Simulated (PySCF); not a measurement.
Computed and published core binding energies of methyl isocyanide

What was measured (core binding energies): C 1s of C1 292.37 eV [2]; C 1s of C3 293.35 eV [2]; N 1s of N2 (atom 2) 406.67 eV [2]. Sources and the comparison follow the method.

Compound: methyl isocyanide, C2H3N.
Atom-mapped SMILES: `[C-:1]#[N+:2][CH3:3]`

Theory: delta-SCF UKS SCAN, pcX-2 on the ionised atom, pcseg-1 elsewhere, spin-free X2C in PySCF 2.14.0. These are vertical core ionisation energies against the vacuum level, from separate self-consistent calculations with and without the core hole.

```json
{"atom": "C1", "environment": "isocyanide carbon", "level": "C 1s", "this calculation (eV)": "292.15", "reference (eV)": "292.33", "difference (eV)": "-0.18", "source": "[1]"}
{"atom": "C1", "environment": "isocyanide carbon", "level": "C 1s", "this calculation (eV)": "292.15", "reference (eV)": "292.37", "difference (eV)": "-0.22", "source": "[2]"}
{"atom": "C1", "environment": "isocyanide carbon", "level": "C 1s", "this calculation (eV)": "292.15", "reference (eV)": "293.69", "difference (eV)": "-1.54", "source": "[3]"}
{"atom": "C3", "environment": "N-methyl carbon", "level": "C 1s", "this calculation (eV)": "293.31", "reference (eV)": "293.35", "difference (eV)": "-0.04", "source": "[2]"}
{"atom": "C3", "environment": "N-methyl carbon", "level": "C 1s", "this calculation (eV)": "293.31", "reference (eV)": "293.36", "difference (eV)": "-0.05", "source": "[1]"}
{"atom": "C3", "environment": "N-methyl carbon", "level": "C 1s", "this calculation (eV)": "293.31", "reference (eV)": "294.50", "difference (eV)": "-1.19", "source": "[3]"}
{"atom": "N2", "environment": "isocyanide nitrogen", "level": "N 1s", "this calculation (eV)": "406.61", "reference (eV)": "406.67", "difference (eV)": "-0.06", "source": "[2]"}
{"atom": "N2", "environment": "isocyanide nitrogen", "level": "N 1s", "this calculation (eV)": "406.61", "reference (eV)": "406.71", "difference (eV)": "-0.10", "source": "[1]"}
{"atom": "N2", "environment": "isocyanide nitrogen", "level": "N 1s", "this calculation (eV)": "406.61", "reference (eV)": "408.27", "difference (eV)": "-1.66", "source": "[3]"}
```

[1] computed, CVS-FCI/ACVTZ, gas; Reference energies for non-relativistic core ionization potentials, arXiv:2604.05920 Note: vertical, non-relativistic; basis ACVTZ (aug-cc-pCVXZ family as the paper defines it).
[2] measured, gas; Reference energies for non-relativistic core ionization potentials, arXiv:2604.05920
[3] computed, CVS-FCI/ACVDZ, gas; Reference energies for non-relativistic core ionization potentials, arXiv:2604.05920 Note: vertical, non-relativistic; basis ACVDZ (aug-cc-pCVXZ family as the paper defines it).

Task: How well does this level of theory reproduce the measurements here?

Result: Over the 3 different measured values (3 distinct lines) the mean signed difference is -0.11 eV, the mean unsigned one 0.11 eV and the largest 0.22 eV; the computed references in the table aren't counted. The calculation is vertical and has no vibrational structure, and measured positions depend on the energy calibration.

The listed C 1s values span 1.16 eV, from C1 (bonded to N (triple bond)) to C3 (bonded to N and 3 H). Summing the Pauling electronegativity differences to the bonded atoms, each weighted by its formal bond order, gives +1.47 for the lowest site and -0.56 for the highest; the largest sum, +1.47, belongs to C1, 1.16 eV below the top. The smallest sum, -0.56, belongs to C3, 1.16 eV above the lowest.

Isolated species at its GFN2-xTB geometry, gas phase.

Cost: the PySCF run behind this (6 atoms in its input) needed 5.5 s of wall time on one thread (processor not recorded).
